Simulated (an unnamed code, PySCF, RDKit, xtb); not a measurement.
**C3HN: a search for the lowest isomer**

Given the formula C3HN and nothing else, which arrangement of the atoms is the most stable in the gas at 298.15 K, and what are its properties?

Plan: many cheap relaxations first (GFN2-xTB), then density-functional screening, relaxation at B3LYP-D3(BJ)/6-311G**, vibrations and a final energy. The numbers are computed, not measured.

4 further runs of the same task are left out: 4 set aside as unsound or not needed.

## (1) Candidates

All bonding patterns within simple valence rules are listed by program: one Lewis structure each, at most two rings and one unusual centre or charged pair. O–O, O–halogen and N–halogen bonds and N–N–N chains are not drawn. That gives 11 candidates.

```
label           SMILES     spin
 c216       [C]=C1C=N1  singlet
 c252         [C]=CC#N  triplet
 c277  [C]1C2=N[C@H]12  singlet
 c364        [C]=C=C=N  singlet
 c422       [C]=C1C=N1  triplet
 c471         [C]=CC#N  singlet
 c556       C1=C2N=C12  singlet
 c615  [C]1C2=N[C@H]12  triplet
 c623        [C]=C=C=N  triplet
 c721           C#CC#N  singlet
 c976     [C-]#[N+]C#C  singlet
```

Candidates are built by distance geometry, with a force field where one applies, in up to four conformers (letters a to d). 10 starts with atoms placed at random are added, to find patterns that the rules miss.

Q: Predict the outcome of this search (final energies at CCSD(T)/def2-TZVPP).

| quantity | value |
| --- | --- |
| lowest structure found | C#CC#N, singlet, C∞v |
| next finalist | [C-]#[N+]C#C, singlet, 26.6 kcal/mol higher in G |
| share at equilibrium, among the finalists | 100.0 % |
| harmonic wavenumbers, lowest and highest (B3LYP-D3(BJ)/6-311G**) | 242 and 3471 cm⁻¹ |
| rotational constants, same geometry | 0.1528 cm⁻¹ |
| dipole moment (PBE0/def2-TZVPD) | 3.89 D |
| HOMO energy (PBE0/def2-TZVPD) | -9.04 eV |
| LUMO energy (PBE0/def2-TZVPD) | -1.68 eV |
| HOMO–LUMO gap (PBE0/def2-TZVPD) | 7.36 eV |
| lowest excitation (TD-B3LYP/def2-SVPD) | 5.22 eV (f = 0.000) |
| lowest triplet excitation, same level, Tamm-Dancoff | 4.21 eV |
| vertical ionisation energy | 11.43 eV |
| vertical electron affinity | -0.46 eV (unbound: the value depends on the basis) |
| vertical triplet less singlet | +4.42 eV |

The lowest structure found is `C#CC#N`. The margin of 26.6 kcal/mol over the next finalist is beyond the usual error of the last level; it says nothing of structures that weren't ranked. GFN2-xTB, HF/STO-3G, r2SCAN-D4/def2-SVP, B3LYP-D3(BJ)/6-311G**, HF/def2-TZVPP and MP2/def2-TZVPP already put its bonding pattern lowest among the structures in one piece. One minimum inside the window was never screened. A measured dipole moment is 3.72 D (NIST CCCBDB Release 22 (SRD 101), experimental dipoles). The calculated dipole moment of 3.89 D is off by +0.17 D. Measured bands beside the harmonic value that lies nearest after scaling by 0.96 (printed unscaled): 663.2 cm⁻¹ (quoted in “Descendant of the X-ogen carrier and a "mass of 69": Infrared action spectroscopic detection of HC3O^+ and HC3S^+”, 2020, arxiv:2005.11515), calculated 706 cm⁻¹; 2079 cm⁻¹ (quoted in “Descendant of the X-ogen carrier and a "mass of 69": Infrared action spectroscopic detection of HC3O^+ and HC3S^+”, 2020, arxiv:2005.11515), calculated 2173 cm⁻¹; 2274 cm⁻¹ (quoted in “Descendant of the X-ogen carrier and a "mass of 69": Infrared action spectroscopic detection of HC3O^+ and HC3S^+”, 2020, arxiv:2005.11515), calculated 2377 cm⁻¹; 3327 cm⁻¹ (quoted in “Descendant of the X-ogen carrier and a "mass of 69": Infrared action spectroscopic detection of HC3O^+ and HC3S^+”, 2020, arxiv:2005.11515), calculated 3471 cm⁻¹. The calculated values lie +4.3 to +6.5 % away; anharmonicity is left out, and bands are matched by nearness alone, so a match can be wrong and a large miss can look smaller than it is. Of 6 measured bands 4 are shown: one to each calculated mode, the highest modes. The search is not exhaustive (a finite list of starts, one conformer a finalist), so a lower isomer can't be ruled out. The lowest isomer need not be the one that is made and kept in a bottle, which depends on barriers.
